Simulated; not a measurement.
Here is the system:

Ge (diamond, Fd-3m), a = b = c = 5.761 Å, α = β = γ = 90.00°; the cell used has 2 atoms.

This is the PBE-relaxed structure.

Question: All from DFT-PBE with PAW potentials, unless another level is named. Predict the Young's modulus.

Answer: 106 GPa.

Question: And the elastic constants (relaxed ions, GPa)?

Answer: C11 = 103, C12 = 36.7, C44 = 53.6.

The PBE relaxation kept the symmetry of its start. The measured gap is 0.79 eV (static lattice; measured zero-point renormalisation of 52 meV added back; as given in Anna Miglio, Véronique Brousseau-Couture, Emile Godbout et al., npj Computational Materials (2020), arXiv:2011.12765), which this level misses. As this level gives no gap, shear constants depend on the k-mesh and smearing (Fermi–Dirac, 0.1 eV here).

Potentials: the later of the program's two PAW sets.
